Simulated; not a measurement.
**BNH (doublet): PBE, BLYP, r2SCAN, B97M-V, PBE0, B3LYP, wB97M-V over vertical spin and charge gaps, def2-QZVPP**

Aim: run BNH (doublet) with these functionals over vertical spin and charge gaps, and hold them against the top wave-function level at the same points.

Computed with an electronic-structure code, Gaussian basis. Level: def2-QZVPP, all electrons in the functionals.

To be run: PBE, BLYP, r2SCAN, B97M-V, PBE0, B3LYP, wB97M-V, at charge 0, doublet; charge 0, quartet; charge 1, singlet; charge 1, triplet.

2 further runs of the same task are left out: 2 set aside as unsound or not needed. Runs told in other sessions of the task aren't counted.

**1. The geometry**

The geometry is a PBE0/def2-TZVP stationary point (not a proven minimum).

3 atoms, charge 0, spin multiplicity 2.

Atoms are counted from 1 here; the program's logs count them from 0.

Bond lengths: B1–N2 1.234 Å, N2–H3 0.993 Å. Angles: B1–N2–H3 180.0°.

As a file:

```xyz
3

B     0.0000    0.0000    1.1532
N     0.0000    0.0000   -0.0803
H     0.0000    0.0000   -1.0729
```

No dispersion term is added; B97M-V, wB97M-V hold VV10 nonlocal correlation. B3LYP takes the VWN-RPA correlation.

The geometry shown and the zero of energy belong to the point charge 0, doublet. The yardstick, UCCSD(T), and other wave-function levels (R restricted, U unrestricted, valence and pair active spaces) come from earlier runs.

**2. PBE, charge 0, doublet**

Contents of in.yaml:

```yaml
crystal:
  periodic: [false, false, false]
  atoms:
    - {symbol: B, position_ang: [0.000000, 0.000000, 1.153245]}
    - {symbol: N, position_ang: [0.000000, 0.000000, -0.080303]}
    - {symbol: H, position_ang: [0.000000, 0.000000, -1.072942]}
basis:
  gaussian: {orbitals: "def2-QZVPP.json"}
magnetization: {spin_polarized: true, initial_magnetization: 1}
hamiltonian: {xc: {name: PBE}}
output: {orbitals: {seedname: orbitals}}
```

On the command line:

```sh
$ dft run in.yaml --threads 1 --pin off --events-out ev --progress --plain --max-ram 2393MiB
```

Standard output (excerpt; [...] marks lines left out):

```text
Functional definition: PBE
  name "PBE"
  cite "Perdew, Burke & Ernzerhof, Phys. Rev. Lett. 77, 3865 (1996) doi:10.1103/PhysRevLett.77.3865"
  parent pbe
[...]
430 factors; their error is unknown
[...]
mean field -2178.22084533 eV, -80.0481396146 hartree, gradient 2.5e-5 eV, S^2 0.765325; 0 other end points of the search recorded, 0 dependent functions left out
reference -2178.22087964 eV, -80.0481408758 hartree; 7, 6 occupied and 137, 138 virtual orbitals, 430 factors
Total energy: -2178.22087964 eV, -80.0481408758 hartree
```

Wall time 1.9 s (1 thread of Arm Neoverse V1, shared host).

From the report: ⟨S²⟩ of the determinant 0.765 (pure doublet: 0.75).

**3. PBE, charge 0, quartet**

Edit in.yaml of step 2 so:

```diff
@@ -8,3 +8,3 @@
   gaussian: {orbitals: "def2-QZVPP.json"}
-magnetization: {spin_polarized: true, initial_magnetization: 1}
+magnetization: {spin_polarized: true, initial_magnetization: 3}
 hamiltonian: {xc: {name: PBE}}
```

Launched as before.

Standard output (excerpt; [...] marks lines left out):

```text
Functional definition: PBE
  name "PBE"
  cite "Perdew, Burke & Ernzerhof, Phys. Rev. Lett. 77, 3865 (1996) doi:10.1103/PhysRevLett.77.3865"
  parent pbe
[...]
430 factors; their error is unknown
[...]
mean field -2172.23927720 eV, -79.8283210405 hartree, gradient 4.6e-6 eV, S^2 3.755223; 9 other end points of the search recorded, 0 dependent functions left out
reference -2172.23931726 eV, -79.8283225125 hartree; 8, 5 occupied and 136, 139 virtual orbitals, 430 factors
Total energy: -2172.23931726 eV, -79.8283225125 hartree
```

It took 11 s on 1 thread of Arm Neoverse V1, shared host.

From the report: ⟨S²⟩ of the determinant 3.755 (pure quartet: 3.75).

From charge 0, doublet: +5.982 eV.

**4. PBE, charge 1, singlet**

Edit in.yaml of step 3 so:

```diff
@@ -8,3 +8,4 @@
   gaussian: {orbitals: "def2-QZVPP.json"}
-magnetization: {spin_polarized: true, initial_magnetization: 3}
+total_charge: 1
+magnetization: {spin_polarized: true, initial_magnetization: 0}
 hamiltonian: {xc: {name: PBE}}
```

The command is unchanged.

Standard output (excerpt; [...] marks lines left out):

```text
Functional definition: PBE
  name "PBE"
  cite "Perdew, Burke & Ernzerhof, Phys. Rev. Lett. 77, 3865 (1996) doi:10.1103/PhysRevLett.77.3865"
  parent pbe
[...]
430 factors; their error is unknown
[...]
mean field -2166.56796849 eV, -79.6199042894 hartree, gradient 3.5e-6 eV, S^2 0.603567; 16 other end points of the search recorded, 0 dependent functions left out
reference -2166.56799870 eV, -79.6199053998 hartree; 6, 6 occupied and 138, 138 virtual orbitals, 430 factors
Total energy: -2166.56799870 eV, -79.6199053998 hartree
```

Run time: 16 s. Hardware: 1 thread of Arm Neoverse V1, shared host.

From the report: ⟨S²⟩ of the determinant 0.604 (pure singlet: 0.00). The determinant of PBE (⟨S²⟩ 0.60) is far from a pure spin state, so its energy mixes those of several spin states; that is harmless only where they are near-degenerate.

From charge 0, doublet: +11.653 eV.

**5. PBE, charge 1, triplet**

Edit in.yaml of step 4 so:

```diff
@@ -9,3 +9,3 @@
 total_charge: 1
-magnetization: {spin_polarized: true, initial_magnetization: 0}
+magnetization: {spin_polarized: true, initial_magnetization: 2}
 hamiltonian: {xc: {name: PBE}}
```

The command is unchanged.

Standard output (excerpt; [...] marks lines left out):

```text
Functional definition: PBE
  name "PBE"
  cite "Perdew, Burke & Ernzerhof, Phys. Rev. Lett. 77, 3865 (1996) doi:10.1103/PhysRevLett.77.3865"
  parent pbe
[...]
430 factors; their error is unknown
[...]
mean field -2166.52865409 eV, -79.6184595118 hartree, gradient 5.9e-5 eV, S^2 2.004107; 3 other end points of the search recorded, 0 dependent functions left out
reference -2166.52868615 eV, -79.6184606902 hartree; 7, 5 occupied and 137, 139 virtual orbitals, 430 factors
Total energy: -2166.52868615 eV, -79.6184606902 hartree
```

Run time: 3 s. Hardware: 1 thread of Arm Neoverse V1, shared host.

From the report: ⟨S²⟩ of the determinant 2.004 (pure triplet: 2.00).

From charge 0, doublet: +11.692 eV.

**6. BLYP, charge 0, doublet**

Contents of in.yaml:

```yaml
crystal:
  periodic: [false, false, false]
  atoms:
    - {symbol: B, position_ang: [0.000000, 0.000000, 1.153245]}
    - {symbol: N, position_ang: [0.000000, 0.000000, -0.080303]}
    - {symbol: H, position_ang: [0.000000, 0.000000, -1.072942]}
basis:
  gaussian: {orbitals: "def2-QZVPP.json"}
magnetization: {spin_polarized: true, initial_magnetization: 1}
hamiltonian: {xc: {name: BLYP}}
```

The command is unchanged.

Standard output (excerpt; [...] marks lines left out):

```text
Functional definition: BLYP
  name "BLYP"
  cite "Becke, Phys. Rev. A 38, 3098 (1988) doi:10.1103/PhysRevA.38.3098"
  cite "Lee, Yang & Parr, Phys. Rev. B 37, 785 (1988) doi:10.1103/PhysRevB.37.785"
[...]
430 factors; their error is unknown
[...]
mean field -2180.59943420 eV, -80.1355511434 hartree, gradient 3.0e-5 eV, S^2 0.758906; 0 other end points of the search recorded, 0 dependent functions left out
reference -2180.59967745 eV, -80.1355600828 hartree; 7, 6 occupied and 137, 138 virtual orbitals, 430 factors
Total energy: -2180.59967745 eV, -80.1355600828 hartree
```

Run time: 2.2 s. Hardware: 1 thread of Arm Neoverse V1, shared host.

From the report: ⟨S²⟩ of the determinant 0.759 (pure doublet: 0.75).

**7. BLYP, charge 0, quartet**

Edit in.yaml of step 6 so:

```diff
@@ -8,3 +8,3 @@
   gaussian: {orbitals: "def2-QZVPP.json"}
-magnetization: {spin_polarized: true, initial_magnetization: 1}
+magnetization: {spin_polarized: true, initial_magnetization: 3}
 hamiltonian: {xc: {name: BLYP}}
```

Same command.

Standard output (excerpt; [...] marks lines left out):

```text
Functional definition: BLYP
  name "BLYP"
  cite "Becke, Phys. Rev. A 38, 3098 (1988) doi:10.1103/PhysRevA.38.3098"
  cite "Lee, Yang & Parr, Phys. Rev. B 37, 785 (1988) doi:10.1103/PhysRevB.37.785"
[...]
430 factors; their error is unknown
[...]
mean field -2174.49209964 eV, -79.9111107382 hartree, gradient 3.5e-5 eV, S^2 3.753332; 9 other end points of the search recorded, 0 dependent functions left out
reference -2174.49235728 eV, -79.9111202063 hartree; 8, 5 occupied and 136, 139 virtual orbitals, 430 factors
Total energy: -2174.49235728 eV, -79.9111202063 hartree
```

It took 12 s on 1 thread of Arm Neoverse V1, shared host.

From the report: ⟨S²⟩ of the determinant 3.753 (pure quartet: 3.75).

From charge 0, doublet: +6.107 eV.

**8. BLYP, charge 1, singlet**

Edit in.yaml of step 7 so:

```diff
@@ -8,3 +8,4 @@
   gaussian: {orbitals: "def2-QZVPP.json"}
-magnetization: {spin_polarized: true, initial_magnetization: 3}
+total_charge: 1
+magnetization: {spin_polarized: true, initial_magnetization: 0}
 hamiltonian: {xc: {name: BLYP}}
```

The command is unchanged.

Standard output (excerpt; [...] marks lines left out):

```text
Functional definition: BLYP
  name "BLYP"
  cite "Becke, Phys. Rev. A 38, 3098 (1988) doi:10.1103/PhysRevA.38.3098"
  cite "Lee, Yang & Parr, Phys. Rev. B 37, 785 (1988) doi:10.1103/PhysRevB.37.785"
[...]
430 factors; their error is unknown
[...]
mean field -2169.10781971 eV, -79.7132421002 hartree, gradient 4.9e-6 eV, S^2 0.615524; 17 other end points of the search recorded, 0 dependent functions left out
reference -2169.10804978 eV, -79.7132505550 hartree; 6, 6 occupied and 138, 138 virtual orbitals, 430 factors
Total energy: -2169.10804978 eV, -79.7132505550 hartree
```

Wall time 19 s (1 thread of Arm Neoverse V1, shared host).

From the report: ⟨S²⟩ of the determinant 0.616 (pure singlet: 0.00). The determinant of BLYP (⟨S²⟩ 0.62) is far from a pure spin state, so its energy mixes those of several spin states; that is harmless only where they are near-degenerate.

From charge 0, doublet: +11.492 eV.

**9. BLYP, charge 1, triplet**

Edit in.yaml of step 8 so:

```diff
@@ -9,3 +9,3 @@
 total_charge: 1
-magnetization: {spin_polarized: true, initial_magnetization: 0}
+magnetization: {spin_polarized: true, initial_magnetization: 2}
 hamiltonian: {xc: {name: BLYP}}
```

Launched as before.

Standard output (excerpt; [...] marks lines left out):

```text
Functional definition: BLYP
  name "BLYP"
  cite "Becke, Phys. Rev. A 38, 3098 (1988) doi:10.1103/PhysRevA.38.3098"
  cite "Lee, Yang & Parr, Phys. Rev. B 37, 785 (1988) doi:10.1103/PhysRevB.37.785"
[...]
430 factors; their error is unknown
[...]
mean field -2169.02057212 eV, -79.7100358105 hartree, gradient 5.5e-5 eV, S^2 2.002566; 1 other end points of the search recorded, 0 dependent functions left out
reference -2169.02080137 eV, -79.7100442351 hartree; 7, 5 occupied and 137, 139 virtual orbitals, 430 factors
Total energy: -2169.02080137 eV, -79.7100442351 hartree
```

It took 3.1 s on 1 thread of Arm Neoverse V1, shared host.

From the report: ⟨S²⟩ of the determinant 2.003 (pure triplet: 2.00).

From charge 0, doublet: +11.579 eV.

**10. r2SCAN, charge 0, doublet**

Edit in.yaml of step 9 so:

```diff
@@ -8,4 +8,3 @@
   gaussian: {orbitals: "def2-QZVPP.json"}
-total_charge: 1
-magnetization: {spin_polarized: true, initial_magnetization: 2}
-hamiltonian: {xc: {name: BLYP}}
+magnetization: {spin_polarized: true, initial_magnetization: 1}
+hamiltonian: {xc: {name: r2SCAN}}
```

Launched as before.

Standard output (excerpt; [...] marks lines left out):

```text
Functional definition: r2SCAN
  name "r2SCAN"
  cite "Furness, Kaplan, Ning, Perdew & Sun, J. Phys. Chem. Lett. 11, 8208 (2020) doi:10.1021/acs.jpclett.0c02405"
  cite "Furness, Kaplan, Ning, Perdew & Sun, J. Phys. Chem. Lett. 11, 9248 (2020) doi:10.1021/acs.jpclett.0c03077"
  parent r2scan
[...]
430 factors; their error is unknown
[...]
mean field -2179.84533481 eV, -80.1078385019 hartree, gradient 6.8e-5 eV, S^2 0.777541; 0 other end points of the search recorded, 0 dependent functions left out
reference -2179.84534817 eV, -80.1078389930 hartree; 7, 6 occupied and 137, 138 virtual orbitals, 430 factors
Total energy: -2179.84534817 eV, -80.1078389930 hartree
```

Wall time 3.3 s (1 thread of Arm Neoverse V1, shared host).

From the report: ⟨S²⟩ of the determinant 0.778 (pure doublet: 0.75).

**11. r2SCAN, charge 0, quartet**

Edit in.yaml of step 10 so:

```diff
@@ -8,3 +8,3 @@
   gaussian: {orbitals: "def2-QZVPP.json"}
-magnetization: {spin_polarized: true, initial_magnetization: 1}
+magnetization: {spin_polarized: true, initial_magnetization: 3}
 hamiltonian: {xc: {name: r2SCAN}}
```

Launched as before.

Standard output (excerpt; [...] marks lines left out):

```text
Functional definition: r2SCAN
  name "r2SCAN"
  cite "Furness, Kaplan, Ning, Perdew & Sun, J. Phys. Chem. Lett. 11, 8208 (2020) doi:10.1021/acs.jpclett.0c02405"
  cite "Furness, Kaplan, Ning, Perdew & Sun, J. Phys. Chem. Lett. 11, 9248 (2020) doi:10.1021/acs.jpclett.0c03077"
  parent r2scan
[...]
430 factors; their error is unknown
[...]
mean field -2174.14701636 eV, -79.8984291614 hartree, gradient 8.0e-5 eV, S^2 3.758058; 4 other end points of the search recorded, 0 dependent functions left out
reference -2174.14703290 eV, -79.8984297691 hartree; 8, 5 occupied and 136, 139 virtual orbitals, 430 factors
Total energy: -2174.14703290 eV, -79.8984297691 hartree
```

Run time: 8.5 s. Hardware: 1 thread of Arm Neoverse V1, shared host.

From the report: ⟨S²⟩ of the determinant 3.758 (pure quartet: 3.75).

From charge 0, doublet: +5.698 eV.

**12. r2SCAN, charge 1, singlet**

Edit in.yaml of step 11 so:

```diff
@@ -8,3 +8,4 @@
   gaussian: {orbitals: "def2-QZVPP.json"}
-magnetization: {spin_polarized: true, initial_magnetization: 3}
+total_charge: 1
+magnetization: {spin_polarized: true, initial_magnetization: 0}
 hamiltonian: {xc: {name: r2SCAN}}
```

Launched as before.

Standard output (excerpt; [...] marks lines left out):

```text
Functional definition: r2SCAN
  name "r2SCAN"
  cite "Furness, Kaplan, Ning, Perdew & Sun, J. Phys. Chem. Lett. 11, 8208 (2020) doi:10.1021/acs.jpclett.0c02405"
  cite "Furness, Kaplan, Ning, Perdew & Sun, J. Phys. Chem. Lett. 11, 9248 (2020) doi:10.1021/acs.jpclett.0c03077"
  parent r2scan
[...]
430 factors; their error is unknown
[...]
mean field -2168.22746956 eV, -79.6808898289 hartree, gradient 5.3e-6 eV, S^2 1.020646; 13 other end points of the search recorded, 0 dependent functions left out
reference -2168.22747970 eV, -79.6808902016 hartree; 6, 6 occupied and 138, 138 virtual orbitals, 430 factors
Total energy: -2168.22747970 eV, -79.6808902016 hartree
```

Run time: 37 s. Hardware: 1 thread of Arm Neoverse V1, shared host.

From the report: ⟨S²⟩ of the determinant 1.021 (pure singlet: 0.00). The determinant of r2SCAN (⟨S²⟩ 1.02) is far from a pure spin state, so its energy mixes those of several spin states; that is harmless only where they are near-degenerate.

From charge 0, doublet: +11.618 eV.

**13. r2SCAN, charge 1, triplet**

Edit in.yaml of step 12 so:

```diff
@@ -9,3 +9,3 @@
 total_charge: 1
-magnetization: {spin_polarized: true, initial_magnetization: 0}
+magnetization: {spin_polarized: true, initial_magnetization: 2}
 hamiltonian: {xc: {name: r2SCAN}}
```

Launched as before.

Standard output (excerpt; [...] marks lines left out):

```text
Functional definition: r2SCAN
  name "r2SCAN"
  cite "Furness, Kaplan, Ning, Perdew & Sun, J. Phys. Chem. Lett. 11, 8208 (2020) doi:10.1021/acs.jpclett.0c02405"
  cite "Furness, Kaplan, Ning, Perdew & Sun, J. Phys. Chem. Lett. 11, 9248 (2020) doi:10.1021/acs.jpclett.0c03077"
  parent r2scan
[...]
430 factors; their error is unknown
[...]
mean field -2168.38481401 eV, -79.6866721308 hartree, gradient 3.6e-5 eV, S^2 2.007250; 1 other end points of the search recorded, 0 dependent functions left out
reference -2168.38482424 eV, -79.6866725070 hartree; 7, 5 occupied and 137, 139 virtual orbitals, 430 factors
Total energy: -2168.38482424 eV, -79.6866725070 hartree
```

Run time: 4.9 s. Hardware: 1 thread of Arm Neoverse V1, shared host.

From the report: ⟨S²⟩ of the determinant 2.007 (pure triplet: 2.00).

From charge 0, doublet: +11.461 eV.

**14. B97M-V, charge 0, doublet**

Edit in.yaml of step 13 so:

```diff
@@ -8,4 +8,3 @@
   gaussian: {orbitals: "def2-QZVPP.json"}
-total_charge: 1
-magnetization: {spin_polarized: true, initial_magnetization: 2}
-hamiltonian: {xc: {name: r2SCAN}}
+magnetization: {spin_polarized: true, initial_magnetization: 1}
+hamiltonian: {xc: {name: B97M-V}}
```

Launched as before.

Standard output (excerpt; [...] marks lines left out):

```text
Functional definition: B97M-V
  name "B97M-V"
  cite "Mardirossian & Head-Gordon, J. Chem. Phys. 142, 074111 (2015) doi:10.1063/1.4907719"
  cite "Becke, J. Chem. Phys. 107, 8554 (1997) doi:10.1063/1.475007"
  cite "Vydrov & Van Voorhis, J. Chem. Phys. 133, 244103 (2010) doi:10.1063/1.3521275"
  # Of w^i u^j: cxij and so on, Table III.
[...]
  gx(w, u) = cx00 + cx01*u + cx02*u^2 + (cx10 + cx11*u)*w
[...]
  gos(w, u) = cos00 + cos01*u + cos03*u^3 + cos10*w + cos32*w^3*u^2
[...]
      + integral(e_c_pw_mod_opposite_spin*gos(b97_w_opposite, b97_u_opposite)) + vv10(b, c)
430 factors; their error is unknown
[...]
mean field -2180.96608914 eV, -80.1490254639 hartree, gradient 2.4e-5 eV, S^2 0.772129; 0 other end points of the search recorded, 0 dependent functions left out
reference -2180.96614016 eV, -80.1490273391 hartree; 7, 6 occupied and 137, 138 virtual orbitals, 430 factors
Total energy: -2180.96614016 eV, -80.1490273391 hartree
```

Run time: 9 s. Hardware: 1 thread of Arm Neoverse V1, shared host.

From the report: ⟨S²⟩ of the determinant 0.772 (pure doublet: 0.75).

**15. B97M-V, charge 0, quartet**

Edit in.yaml of step 14 so:

```diff
@@ -8,3 +8,3 @@
   gaussian: {orbitals: "def2-QZVPP.json"}
-magnetization: {spin_polarized: true, initial_magnetization: 1}
+magnetization: {spin_polarized: true, initial_magnetization: 3}
 hamiltonian: {xc: {name: B97M-V}}
```

Same command.

Standard output (excerpt; [...] marks lines left out):

```text
Functional definition: B97M-V
  name "B97M-V"
  cite "Mardirossian & Head-Gordon, J. Chem. Phys. 142, 074111 (2015) doi:10.1063/1.4907719"
  cite "Becke, J. Chem. Phys. 107, 8554 (1997) doi:10.1063/1.475007"
  cite "Vydrov & Van Voorhis, J. Chem. Phys. 133, 244103 (2010) doi:10.1063/1.3521275"
  # Of w^i u^j: cxij and so on, Table III.
[...]
  gx(w, u) = cx00 + cx01*u + cx02*u^2 + (cx10 + cx11*u)*w
[...]
  gos(w, u) = cos00 + cos01*u + cos03*u^3 + cos10*w + cos32*w^3*u^2
[...]
      + integral(e_c_pw_mod_opposite_spin*gos(b97_w_opposite, b97_u_opposite)) + vv10(b, c)
430 factors; their error is unknown
[...]
mean field -2175.03213292 eV, -79.9309565950 hartree, gradient 1.1e-5 eV, S^2 3.758206; 8 other end points of the search recorded, 0 dependent functions left out
reference -2175.03218843 eV, -79.9309586349 hartree; 8, 5 occupied and 136, 139 virtual orbitals, 430 factors
Total energy: -2175.03218843 eV, -79.9309586349 hartree
```

Wall time 31 s (1 thread of Arm Neoverse V1, shared host); peak memory 0.28 GiB.

From the report: ⟨S²⟩ of the determinant 3.758 (pure quartet: 3.75).

From charge 0, doublet: +5.934 eV.

**16. B97M-V, charge 1, singlet**

Edit in.yaml of step 15 so:

```diff
@@ -8,3 +8,4 @@
   gaussian: {orbitals: "def2-QZVPP.json"}
-magnetization: {spin_polarized: true, initial_magnetization: 3}
+total_charge: 1
+magnetization: {spin_polarized: true, initial_magnetization: 0}
 hamiltonian: {xc: {name: B97M-V}}
```

Same command.

Standard output (excerpt; [...] marks lines left out):

```text
Functional definition: B97M-V
  name "B97M-V"
  cite "Mardirossian & Head-Gordon, J. Chem. Phys. 142, 074111 (2015) doi:10.1063/1.4907719"
  cite "Becke, J. Chem. Phys. 107, 8554 (1997) doi:10.1063/1.475007"
  cite "Vydrov & Van Voorhis, J. Chem. Phys. 133, 244103 (2010) doi:10.1063/1.3521275"
  # Of w^i u^j: cxij and so on, Table III.
[...]
  gx(w, u) = cx00 + cx01*u + cx02*u^2 + (cx10 + cx11*u)*w
[...]
  gos(w, u) = cos00 + cos01*u + cos03*u^3 + cos10*w + cos32*w^3*u^2
[...]
      + integral(e_c_pw_mod_opposite_spin*gos(b97_w_opposite, b97_u_opposite)) + vv10(b, c)
430 factors; their error is unknown
[...]
mean field -2169.37629085 eV, -79.7231082326 hartree, gradient 1.7e-5 eV, S^2 0.802085; 15 other end points of the search recorded, 0 dependent functions left out
reference -2169.37633405 eV, -79.7231098202 hartree; 6, 6 occupied and 138, 138 virtual orbitals, 430 factors
Total energy: -2169.37633405 eV, -79.7231098202 hartree
```

Wall time 53 s (1 thread of Arm Neoverse V1, shared host); peak memory 0.29 GiB.

From the report: ⟨S²⟩ of the determinant 0.802 (pure singlet: 0.00). The determinant of B97M-V (⟨S²⟩ 0.80) is far from a pure spin state, so its energy mixes those of several spin states; that is harmless only where they are near-degenerate.

From charge 0, doublet: +11.590 eV.

**17. B97M-V, charge 1, triplet**

Edit in.yaml of step 16 so:

```diff
@@ -9,3 +9,3 @@
 total_charge: 1
-magnetization: {spin_polarized: true, initial_magnetization: 0}
+magnetization: {spin_polarized: true, initial_magnetization: 2}
 hamiltonian: {xc: {name: B97M-V}}
```

Same command.

Standard output (excerpt; [...] marks lines left out):

```text
Functional definition: B97M-V
  name "B97M-V"
  cite "Mardirossian & Head-Gordon, J. Chem. Phys. 142, 074111 (2015) doi:10.1063/1.4907719"
  cite "Becke, J. Chem. Phys. 107, 8554 (1997) doi:10.1063/1.475007"
  cite "Vydrov & Van Voorhis, J. Chem. Phys. 133, 244103 (2010) doi:10.1063/1.3521275"
  # Of w^i u^j: cxij and so on, Table III.
[...]
  gx(w, u) = cx00 + cx01*u + cx02*u^2 + (cx10 + cx11*u)*w
[...]
  gos(w, u) = cos00 + cos01*u + cos03*u^3 + cos10*w + cos32*w^3*u^2
[...]
      + integral(e_c_pw_mod_opposite_spin*gos(b97_w_opposite, b97_u_opposite)) + vv10(b, c)
430 factors; their error is unknown
[...]
mean field -2169.54972110 eV, -79.7294816767 hartree, gradient 4.8e-5 eV, S^2 2.006479; 1 other end points of the search recorded, 0 dependent functions left out
reference -2169.54976592 eV, -79.7294833238 hartree; 7, 5 occupied and 137, 139 virtual orbitals, 430 factors
Total energy: -2169.54976592 eV, -79.7294833238 hartree
```

It took 11 s on 1 thread of Arm Neoverse V1, shared host.

From the report: ⟨S²⟩ of the determinant 2.006 (pure triplet: 2.00).

From charge 0, doublet: +11.416 eV.

(Part 1 of 2 ends here.)
